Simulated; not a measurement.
# C₃H₄N₂: one molecule under many settings

Aim: run C₃H₄N₂ under a spread of inputs, and see what each costs and gives.

Program: an electronic-structure code, Gaussian basis. Level of theory: the settings change from run to run. These are calculated values, not measurements.

### 1 The geometry

The structure was relaxed beforehand with PBE0-D4 in a triple-zeta def2 set.

SMILES `NC1=C=CN1`, 9 atoms, charge 0, spin multiplicity 1.

Atoms are counted from 1 here; the program's logs count them from 0.

Bond lengths: N1–C2 1.319 Å, N1–H6 1.005 Å, N1–H7 1.006 Å, C2–C3 1.439 Å, C2–N5 1.421 Å, C3–C4 1.370 Å, C4–N5 1.495 Å, C4–H8 1.088 Å, N5–H9 1.028 Å. Angles: C2–N1–H6 122.4°, C2–N1–H7 118.2°, H6–N1–H7 119.4°, N1–C2–C3 130.7°, N1–C2–N5 124.1°, C3–C2–N5 103.2°, C2–C3–C4 75.6°, C3–C4–N5 102.9°, C3–C4–H8 135.3°, N5–C4–H8 121.1°, C2–N5–C4 72.3°, C2–N5–H9 112.7°, C4–N5–H9 115.1°.

### 2 B2PLYP/cc-pVTZ

Input file in.yaml:

```yaml
crystal:
  periodic: [false, false, false]
  atoms:
    - {symbol: N, position_ang: [-0.879036, 1.037280, -0.598032]}
    - {symbol: C, position_ang: [0.054775, 0.116668, -0.454376]}
    - {symbol: C, position_ang: [0.133677, -1.227362, -0.963146]}
    - {symbol: C, position_ang: [0.717222, -1.295586, 0.274382]}
    - {symbol: N, position_ang: [1.038938, 0.133693, 0.570332]}
    - {symbol: H, position_ang: [-0.887262, 1.884547, -0.057789]}
    - {symbol: H, position_ang: [-1.595828, 0.883495, -1.287059]}
    - {symbol: H, position_ang: [0.831766, -2.066456, 1.034210]}
    - {symbol: H, position_ang: [0.674347, 0.487420, 1.464477]}
basis:
  gaussian: {orbitals: cc-pVTZ}
hamiltonian: {xc: {name: B2PLYP}}
output: {forces: true}
```

Command:

```bash
$ dft run in.yaml --threads 2 --pin off --events-out ev --progress --plain --max-ram 4352MiB
```

The program printed, cut to the lines that bear on the results:

```text
Functional definition: B2PLYP
  name "B2PLYP"
  cite "Grimme, J. Chem. Phys. 124, 034108 (2006) doi:10.1063/1.2148954"
  cite "Becke, Phys. Rev. A 38, 3098 (1988) doi:10.1103/PhysRevA.38.3098"
  cite "Lee, Yang & Parr, Phys. Rev. B 37, 785 (1988) doi:10.1103/PhysRevB.37.785"
[...]
1208 factors; integrals over basis functions are off by at most 8.1e-4 eV
[...]
mean field -6140.65232066 eV, -225.6648105004 hartree, gradient 2.6e-6 eV, S^2 0.000000; 0 other end points of the search recorded, 0 dependent functions left out
5 core orbitals not correlated: weight in the atoms' cores, before any rotation towards them, 1.000 or more for the frozen orbitals, at most 0.000 for the correlated occupied ones
reference -6140.65246310 eV, -225.6648157350 hartree; 13, 13 occupied and 188, 188 virtual orbitals, 1208 factors
second order -28.96724327 eV of doubles, -0.00000000 eV of singles
[...]
Total energy: -6148.47361878 eV, -225.9522379050 hartree
Atom 0 at    -0.879036     1.037280    -0.598032 Å, force    -0.223141     0.220051    -0.052701 eV/Å
Atom 1 at     0.054775     0.116668    -0.454376 Å, force    -0.079388     0.161909    -0.233098 eV/Å
Atom 2 at     0.133677    -1.227362    -0.963146 Å, force    -0.107897    -0.119013    -0.199241 eV/Å
Atom 3 at     0.717222    -1.295586     0.274382 Å, force     0.184123    -0.639408     0.292260 eV/Å
Atom 4 at     1.038938     0.133693     0.570332 Å, force     0.228564     0.305214     0.281409 eV/Å
Atom 5 at    -0.887262     1.884547    -0.057789 Å, force     0.000560    -0.035881    -0.021543 eV/Å
Atom 6 at    -1.595828     0.883495    -1.287059 Å, force     0.029177     0.012404     0.039543 eV/Å
Atom 7 at     0.831766    -2.066456     1.034210 Å, force    -0.021452     0.100322    -0.088390 eV/Å
Atom 8 at     0.674347     0.487420     1.464477 Å, force    -0.010547    -0.005598    -0.018238 eV/Å
Dipole moment:    -0.438659     0.857027     0.632354 e Å
```

It took 26 s on 2 threads of Arm Neoverse N1, shared host; peak memory 0.64 GiB.

Largest force 0.727 eV/Å, dipole 5.53 D.

### 3 BCCD(T)/cc-pVDZ

This run has atoms shaken by 0.15 Å, finite nuclei, the search for lower states set to full.

Input file in.yaml:

```yaml
crystal:
  periodic: [false, false, false]
  atoms:
    - {symbol: N, position_ang: [-0.950534, 1.024931, -0.475560]}
    - {symbol: C, position_ang: [0.316380, -0.079461, -0.425790]}
    - {symbol: C, position_ang: [0.125172, -1.341210, -1.280160]}
    - {symbol: C, position_ang: [0.607513, -1.177193, 0.334016]}
    - {symbol: N, position_ang: [0.710631, 0.076482, 0.420657]}
    - {symbol: H, position_ang: [-0.855975, 1.926080, 0.105414]}
    - {symbol: H, position_ang: [-1.857392, 0.957051, -1.514465]}
    - {symbol: H, position_ang: [0.809526, -2.004350, 1.076951]}
    - {symbol: H, position_ang: [0.646780, 0.380274, 1.309754]}
basis:
  gaussian: {orbitals: cc-pVDZ, nuclear_model: gaussian}
hamiltonian: {xc: {name: HF}}
correlation: {method: bccd_t}
scf: {lower_state_search: full}
```

Same command.

The program printed, cut to the lines that bear on the results:

```text
Functional definition: HF
  name "HF"
  cite "Fock, Z. Phys. 61, 126 (1930) doi:10.1007/BF01340294"
  parent pbe
[...]
846 factors; integrals over basis functions are off by at most 1.2e-3 eV
[...]
mean field -6094.33748646 eV, -223.9627717372 hartree, gradient 2.4e-6 eV, S^2 0.000000; 0 other end points of the search recorded, 0 dependent functions left out; unrestricted orbitals would lower it
[...]
5 core orbitals not correlated: weight in the atoms' cores, before any rotation towards them, 1.000 or more for the frozen orbitals, at most 0.000 for the correlated occupied ones
reference -6094.33748646 eV, -223.9627717372 hartree; 13, 13 occupied and 72, 72 virtual orbitals, 846 factors
second order -20.27792143 eV of doubles, -0.00000000 eV of singles
cycle   1  -19.87005129 eV  change    4.1e-1 eV  update   1.4e-1
[...]
cycle  13  -20.74564400 eV  change    1.1e-5 eV  update   1.5e-5
perturbative correction -1.10148384 eV, -0.0404787845 hartree
Total energy: -6116.18461430 eV, -224.7656388767 hartree
```

Run time: 11 s. Hardware: 2 threads of Arm Neoverse N1, shared host.

### 4 BLYP/def2-SVP

Options: the search for lower states set to off.

Input file in.yaml:

```yaml
crystal:
  periodic: [false, false, false]
  atoms:
    - {symbol: N, position_ang: [-0.879036, 1.037280, -0.598032]}
    - {symbol: C, position_ang: [0.054775, 0.116668, -0.454376]}
    - {symbol: C, position_ang: [0.133677, -1.227362, -0.963146]}
    - {symbol: C, position_ang: [0.717222, -1.295586, 0.274382]}
    - {symbol: N, position_ang: [1.038938, 0.133693, 0.570332]}
    - {symbol: H, position_ang: [-0.887262, 1.884547, -0.057789]}
    - {symbol: H, position_ang: [-1.595828, 0.883495, -1.287059]}
    - {symbol: H, position_ang: [0.831766, -2.066456, 1.034210]}
    - {symbol: H, position_ang: [0.674347, 0.487420, 1.464477]}
basis:
  gaussian: {orbitals: def2-SVP}
hamiltonian: {xc: {name: BLYP}}
scf: {lower_state_search: off}
```

The command is unchanged.

The program printed, cut to the lines that bear on the results:

```text
Functional definition: BLYP
  name "BLYP"
  cite "Becke, Phys. Rev. A 38, 3098 (1988) doi:10.1103/PhysRevA.38.3098"
  cite "Lee, Yang & Parr, Phys. Rev. B 37, 785 (1988) doi:10.1103/PhysRevB.37.785"
[...]
1050 factors; their error is unknown
[...]
mean field -6144.54091669 eV, -225.8077137689 hartree, gradient 1.8e-6 eV, S^2 0.000000; 0 other end points of the search recorded, 0 dependent functions left out
reference -6144.54119536 eV, -225.8077240098 hartree; 18, 18 occupied and 72, 72 virtual orbitals, 1050 factors
Total energy: -6144.54119536 eV, -225.8077240098 hartree
Checks for a lower state left out: stability, starts, cluster_reference, orbital_swaps, neighbouring_geometries, increment
```

It took 1 s on 2 threads of Arm Neoverse N1, shared host.

### 5 r2SCAN50/def2-SVPD

Options: multiplicity 3, atoms shaken by 0.03 Å.

Input file in.yaml:

```yaml
crystal:
  periodic: [false, false, false]
  atoms:
    - {symbol: N, position_ang: [-0.875988, 1.096923, -0.627344]}
    - {symbol: C, position_ang: [0.042230, 0.076217, -0.445555]}
    - {symbol: C, position_ang: [0.196126, -1.214583, -0.949407]}
    - {symbol: C, position_ang: [0.697712, -1.315752, 0.305261]}
    - {symbol: N, position_ang: [1.034253, 0.130528, 0.522095]}
    - {symbol: H, position_ang: [-0.925448, 1.839336, -0.067099]}
    - {symbol: H, position_ang: [-1.565852, 0.865384, -1.266184]}
    - {symbol: H, position_ang: [0.780395, -2.046184, 1.057356]}
    - {symbol: H, position_ang: [0.672264, 0.521199, 1.499292]}
basis:
  gaussian: {orbitals: def2-SVPD}
magnetization: {spin_polarized: true, initial_magnetization: 2}
hamiltonian: {xc: {name: r2SCAN50}}
output: {forces: true}
```

The command is unchanged.

The program printed, cut to the lines that bear on the results:

```text
Functional definition: r2SCAN50
  name "r2SCAN50"
  cite "Bursch, Neugebauer, Ehlert & Grimme, J. Chem. Phys. 156, 134105 (2022) doi:10.1063/5.0086040"
  cite "Furness, Kaplan, Ning, Perdew & Sun, J. Phys. Chem. Lett. 11, 8208 (2020) doi:10.1021/acs.jpclett.0c02405"
  cite "Furness, Kaplan, Ning, Perdew & Sun, J. Phys. Chem. Lett. 11, 9248 (2020) doi:10.1021/acs.jpclett.0c03077"
  parent r2scan
[...]
1310 factors; integrals over basis functions are off by at most 1.2e-3 eV
[...]
mean field -6139.17889061 eV, -225.6106629451 hartree, gradient 3.0e-5 eV, S^2 2.029367; 2 other end points of the search recorded, 0 dependent functions left out
[...]
reference -6139.17889937 eV, -225.6106632669 hartree; 19, 17 occupied and 113, 115 virtual orbitals, 1310 factors
Total energy: -6139.17889937 eV, -225.6106632669 hartree
Atom 0 at    -0.875988     1.096923    -0.627344 Å, force     2.467429    -4.669454    -1.960158 eV/Å
Atom 1 at     0.042230     0.076217    -0.445555 Å, force    -2.144493     4.624362    -2.953555 eV/Å
Atom 2 at     0.196126    -1.214583    -0.949407 Å, force    -1.574746     2.530289    -0.844210 eV/Å
Atom 3 at     0.697712    -1.315752     0.305261 Å, force     4.288576    -2.637392     4.354321 eV/Å
Atom 4 at     1.034253     0.130528     0.522095 Å, force    -2.566105    -1.233212     2.159273 eV/Å
Atom 5 at    -0.925448     1.839336    -0.067099 Å, force    -0.229292     3.326263     2.366957 eV/Å
Atom 6 at    -1.565852     0.865384    -1.266184 Å, force    -1.505031     0.192743    -0.932823 eV/Å
Atom 7 at     0.780395    -2.046184     1.057356 Å, force     0.252015    -0.798529     0.741345 eV/Å
Atom 8 at     0.672264     0.521199     1.499292 Å, force     1.011648    -1.335070    -2.931151 eV/Å
Dipole moment:    -0.579524     0.398850     0.402565 e Å
```

Wall time 24 s (2 threads of Arm Neoverse N1, shared host).

Largest force 6.656 eV/Å, dipole 3.89 D, ⟨S²⟩ 2.029.

### 6 revPBE0/aug-cc-pVTZ

Options: charge +1, multiplicity 2.

Input file in.yaml:

```yaml
crystal:
  periodic: [false, false, false]
  atoms:
    - {symbol: N, position_ang: [-0.879036, 1.037280, -0.598032]}
    - {symbol: C, position_ang: [0.054775, 0.116668, -0.454376]}
    - {symbol: C, position_ang: [0.133677, -1.227362, -0.963146]}
    - {symbol: C, position_ang: [0.717222, -1.295586, 0.274382]}
    - {symbol: N, position_ang: [1.038938, 0.133693, 0.570332]}
    - {symbol: H, position_ang: [-0.887262, 1.884547, -0.057789]}
    - {symbol: H, position_ang: [-1.595828, 0.883495, -1.287059]}
    - {symbol: H, position_ang: [0.831766, -2.066456, 1.034210]}
    - {symbol: H, position_ang: [0.674347, 0.487420, 1.464477]}
basis:
  gaussian: {orbitals: aug-cc-pVTZ}
total_charge: 1
magnetization: {spin_polarized: true, initial_magnetization: 1}
hamiltonian: {xc: {name: revPBE0}}
```

Same command.

The program printed, cut to the lines that bear on the results:

```text
Functional definition: revPBE0
  name "revPBE0"
  cite "Zhang & Yang, Phys. Rev. Lett. 80, 890 (1998) doi:10.1103/PhysRevLett.80.890"
  cite "Adamo & Barone, J. Chem. Phys. 110, 6158 (1999) doi:10.1063/1.478522"
  cite "Perdew, Burke & Ernzerhof, Phys. Rev. Lett. 77, 3865 (1996) doi:10.1103/PhysRevLett.77.3865"
[...]
1257 factors; their error is unknown
[...]
mean field -6143.08411542 eV, -225.7541773097 hartree, gradient 1.5e-5 eV, S^2 0.765658; 2 other end points of the search recorded, 0 dependent functions left out
reference -6143.08416291 eV, -225.7541790548 hartree; 18, 17 occupied and 304, 305 virtual orbitals, 1257 factors
Total energy: -6143.08416291 eV, -225.7541790548 hartree
```

Run time: 38 s. Hardware: 2 threads of Arm Neoverse N1, shared host; peak memory 1.1 GiB.

⟨S²⟩ 0.766.

### 7 CAM-B3LYP/def2-mTZVPP

Set apart from the defaults: atoms shaken by 0.08 Å, the search for lower states set to off.

Input file in.yaml:

```yaml
crystal:
  periodic: [false, false, false]
  atoms:
    - {symbol: N, position_ang: [-0.914935, 0.968623, -0.574451]}
    - {symbol: C, position_ang: [-0.004872, 0.218471, -0.529996]}
    - {symbol: C, position_ang: [0.151786, -1.182793, -0.934478]}
    - {symbol: C, position_ang: [0.654146, -1.247720, 0.324224]}
    - {symbol: N, position_ang: [0.988394, 0.176263, 0.596138]}
    - {symbol: H, position_ang: [-0.757395, 1.792108, -0.180067]}
    - {symbol: H, position_ang: [-1.646370, 0.837658, -1.404152]}
    - {symbol: H, position_ang: [0.806710, -2.062051, 0.988009]}
    - {symbol: H, position_ang: [0.617601, 0.641321, 1.489881]}
basis:
  gaussian: {orbitals: def2-mTZVPP}
hamiltonian: {xc: {name: CAM-B3LYP}}
scf: {lower_state_search: off}
output: {forces: true}
```

Same command.

The program printed, cut to the lines that bear on the results:

```text
Functional definition: CAM-B3LYP
  name "CAM-B3LYP"
  cite "Yanai, Tew & Handy, Chem. Phys. Lett. 393, 51 (2004) doi:10.1016/j.cplett.2004.06.011"
  cite "Iikura, Tsuneda, Yanai & Hirao, J. Chem. Phys. 115, 3540 (2001) doi:10.1063/1.1383587"
  cite "Becke, Phys. Rev. A 38, 3098 (1988) doi:10.1103/PhysRevA.38.3098"
  cite "Lee, Yang & Parr, Phys. Rev. B 37, 785 (1988) doi:10.1103/PhysRevB.37.785"
  cite "Vosko, Wilk & Nusair, Can. J. Phys. 58, 1200 (1980) doi:10.1139/p80-159"
[...]
  # Exact exchange under (alpha + beta erf(omega r))/r, Becke's under what is left of 1/r.
[...]
1092 factors; their error is unknown
305 factors; integrals over basis functions are off by at most 1.1e-5 eV
[...]
mean field -6148.88126135 eV, -225.9672184934 hartree, gradient 3.2e-6 eV, S^2 0.000000; 0 other end points of the search recorded, 0 dependent functions left out
[...]
Atom 0 at    -0.914935     0.968623    -0.574451 Å, force    -9.543053     2.584189    -5.395204 eV/Å
Atom 1 at    -0.004872     0.218471    -0.529996 Å, force     8.736087    -8.955346     2.334258 eV/Å
Atom 2 at     0.151786    -1.182793    -0.934478 Å, force    -0.462049     0.212638    -0.300655 eV/Å
Atom 3 at     0.654146    -1.247720     0.324224 Å, force     0.188523     0.894025    -1.172679 eV/Å
Atom 4 at     0.988394     0.176263     0.596138 Å, force    -1.176286     1.262252     0.339260 eV/Å
Atom 5 at    -0.757395     1.792108    -0.180067 Å, force    -0.213772     4.839341     2.055288 eV/Å
Atom 6 at    -1.646370     0.837658    -1.404152 Å, force     1.955436     0.561529     2.527431 eV/Å
Atom 7 at     0.806710    -2.062051     0.988009 Å, force     0.124563    -0.385959     0.798610 eV/Å
Atom 8 at     0.617601     0.641321     1.489881 Å, force     0.390551    -1.012670    -1.186309 eV/Å
Dipole moment:    -0.558771     1.049132     0.483072 e Å
Checks for a lower state left out: stability, starts, cluster_reference, orbital_swaps, neighbouring_geometries, increment
```

Wall time 3.5 s (2 threads of Arm Neoverse N1, shared host).

Largest force 12.727 eV/Å, dipole 6.16 D.

### 8 wPBEh/cc-pVTZ-DK

Set apart from the defaults: atoms shaken by 0.08 Å, density fitting with def2-universal-jkfit.

Input file in.yaml:

```yaml
crystal:
  periodic: [false, false, false]
  atoms:
    - {symbol: N, position_ang: [-0.728453, 1.027283, -0.595240]}
    - {symbol: C, position_ang: [-0.015219, -0.039945, -0.427667]}
    - {symbol: C, position_ang: [0.179473, -1.282458, -0.879086]}
    - {symbol: C, position_ang: [0.608471, -1.419085, 0.254772]}
    - {symbol: N, position_ang: [0.942327, 0.154492, 0.570967]}
    - {symbol: H, position_ang: [-0.949551, 2.138966, -0.244314]}
    - {symbol: H, position_ang: [-1.629187, 0.868480, -1.110432]}
    - {symbol: H, position_ang: [0.848472, -2.035536, 1.013360]}
    - {symbol: H, position_ang: [0.838367, 0.468832, 1.534380]}
basis:
  gaussian: {orbitals: cc-pVTZ-DK, fitting: {mean_field: def2-universal-jkfit}}
hamiltonian: {xc: {name: wPBEh}}
output: {forces: true}
```

Same command.

The program printed, cut to the lines that bear on the results:

```text
Functional definition: wPBEh
  name "wPBEh"
  cite "Heyd, Scuseria & Ernzerhof, J. Chem. Phys. 118, 8207 (2003) doi:10.1063/1.1564060"
  cite "Krukau, Vydrov, Izmaylov & Scuseria, J. Chem. Phys. 125, 224106 (2006) doi:10.1063/1.2404663"
  cite "Heyd & Scuseria, J. Chem. Phys. 120, 7274 (2004) doi:10.1063/1.1668634"
  cite "Ernzerhof & Perdew, J. Chem. Phys. 109, 3313 (1998) doi:10.1063/1.476928"
  cite "Perdew, Burke & Ernzerhof, Phys. Rev. Lett. 77, 3865 (1996) doi:10.1103/PhysRevLett.77.3865"
  parent pbe
[...]
451 factors; integrals over basis functions are off by at most 1.0e0 eV
451 factors; integrals over basis functions are off by at most 1.8e-7 eV
[...]
mean field -6146.89390056 eV, -225.8941843314 hartree, gradient 3.9e-5 eV, S^2 0.000000; 0 other end points of the search recorded, 0 dependent functions left out
[...]
Total energy: -6146.89393362 eV, -225.8941855461 hartree
Relativity: scalar
Atom 0 at    -0.728453     1.027283    -0.595240 Å, force    -7.305730     4.761262    -2.336728 eV/Å
Atom 1 at    -0.015219    -0.039945    -0.427667 Å, force     2.310452     5.889073     3.412521 eV/Å
Atom 2 at     0.179473    -1.282458    -0.879086 Å, force    -4.317131    -3.078951    -9.806158 eV/Å
Atom 3 at     0.608471    -1.419085     0.254772 Å, force     3.766665     2.081283     6.233609 eV/Å
Atom 4 at     0.942327     0.154492     0.570967 Å, force     2.451848    -2.912686     0.594666 eV/Å
Atom 5 at    -0.949551     2.138966    -0.244314 Å, force     2.307642    -4.726689    -0.218837 eV/Å
Atom 6 at    -1.629187     0.868480    -1.110432 Å, force     1.449611    -0.110232     0.089423 eV/Å
Atom 7 at     0.848472    -2.035536     1.013360 Å, force     0.558456    -2.511109     2.379969 eV/Å
Atom 8 at     0.838367     0.468832     1.534380 Å, force    -1.221812     0.608049    -0.348465 eV/Å
Dipole moment:    -0.499285     0.809726     0.606287 e Å
```

Run time: 7 s. Hardware: 2 threads of Arm Neoverse N1, shared host.

Largest force 11.148 eV/Å, dipole 5.42 D.

### 9 SPW92/ANO-RCC-VTZP

Options: unrestricted orbitals, high accuracy.

Input file in.yaml:

```yaml
crystal:
  periodic: [false, false, false]
  atoms:
    - {symbol: N, position_ang: [-0.879036, 1.037280, -0.598032]}
    - {symbol: C, position_ang: [0.054775, 0.116668, -0.454376]}
    - {symbol: C, position_ang: [0.133677, -1.227362, -0.963146]}
    - {symbol: C, position_ang: [0.717222, -1.295586, 0.274382]}
    - {symbol: N, position_ang: [1.038938, 0.133693, 0.570332]}
    - {symbol: H, position_ang: [-0.887262, 1.884547, -0.057789]}
    - {symbol: H, position_ang: [-1.595828, 0.883495, -1.287059]}
    - {symbol: H, position_ang: [0.831766, -2.066456, 1.034210]}
    - {symbol: H, position_ang: [0.674347, 0.487420, 1.464477]}
basis:
  gaussian: {orbitals: ANO-RCC-VTZP}
magnetization: {spin_polarized: true, initial_magnetization: 0}
hamiltonian: {xc: {name: SPW92}}
accuracy: high
output: {forces: true}
```

Launched as before.

The program printed, cut to the lines that bear on the results:

```text
Functional definition: SPW92
  name "SPW92"
  cite "Dirac, Proc. Camb. Phil. Soc. 26, 376 (1930) doi:10.1017/S0305004100016108"
  cite "Slater, Phys. Rev. 81, 385 (1951) doi:10.1103/PhysRev.81.385"
  cite "Perdew & Wang, Phys. Rev. B 45, 13244 (1992) doi:10.1103/PhysRevB.45.13244"
[...]
3964 factors; integrals over basis functions are off by at most 2.9e-9 eV
[...]
mean field -6103.83436201 eV, -224.3117754763 hartree, gradient 4.5e-8 eV, S^2 0.000000; 0 other end points of the search recorded, 0 dependent functions left out
[...]
reference -6103.83436879 eV, -224.3117757256 hartree; 18, 18 occupied and 188, 188 virtual orbitals, 3964 factors
Total energy: -6103.83436879 eV, -224.3117757256 hartree
Relativity: scalar
Atom 0 at    -0.879036     1.037280    -0.598032 Å, force     0.478064    -0.437400     0.121363 eV/Å
Atom 1 at     0.054775     0.116668    -0.454376 Å, force     0.012422    -0.080743    -0.116566 eV/Å
Atom 2 at     0.133677    -1.227362    -0.963146 Å, force    -0.085346     0.142718     0.042999 eV/Å
Atom 3 at     0.717222    -1.295586     0.274382 Å, force     0.024847     0.281635    -0.283381 eV/Å
Atom 4 at     1.038938     0.133693     0.570332 Å, force     0.008973    -0.179461    -0.356143 eV/Å
Atom 5 at    -0.887262     1.884547    -0.057789 Å, force     0.005261     0.438626     0.305435 eV/Å
Atom 6 at    -1.595828     0.883495    -1.287059 Å, force    -0.363835    -0.128643    -0.380804 eV/Å
Atom 7 at     0.831766    -2.066456     1.034210 Å, force     0.020039    -0.233997     0.242974 eV/Å
Atom 8 at     0.674347     0.487420     1.464477 Å, force    -0.100424     0.197264     0.424124 eV/Å
Dipole moment:    -0.428845     0.853117     0.634215 e Å
```

It took 5.8 min on 2 threads of Arm Neoverse N1, shared host; peak memory 1.4 GiB.

Largest force 0.659 eV/Å, dipole 5.51 D, ⟨S²⟩ 0.000.

### 10 The runs in one table

```csv
level,charge,multiplicity,geometry,functions,energy (eV),time
B2PLYP/cc-pVTZ,0,1,relaxed,206,-6148.474,26 s
BCCD(T)/cc-pVDZ,0,1,shaken,90,-6116.185,11 s
BLYP/def2-SVP,0,1,relaxed,90,-6144.541,1 s
r2SCAN50/def2-SVPD,0,3,shaken,132,-6139.179,24 s
revPBE0/aug-cc-pVTZ,1,2,relaxed,322,-6143.084,38 s
CAM-B3LYP/def2-mTZVPP,0,1,shaken,125,-6148.881,3.5 s
wPBEh/cc-pVTZ-DK,0,1,shaken,206,-6146.894,7 s
SPW92/ANO-RCC-VTZP,0,1,relaxed,206,-6103.834,5.8 min
```

### 11 Summary of results

| quantity | value |
| --- | --- |
| runs | 8 |
| quickest | BLYP/def2-SVP, 1 s |
| slowest | SPW92/ANO-RCC-VTZP, 5.8 min |
| spread of total energies, same state and geometry | 44.6 eV |
| dipole, same state and geometry | 5.51 to 5.53 D |

In words: SPW92/ANO-RCC-VTZP took 345 times as long as BLYP/def2-SVP. The jobs differ in tasks and options as well as level. The totals spread over 45 eV; they can't be compared across methods or bases. At the PBE0-D4/def2-TZVP geometry and in the same state, runs without warnings or point charges leave forces up to 0.73 eV/Å (B2PLYP/cc-pVTZ), against 12.7 eV/Å where the atoms were moved.
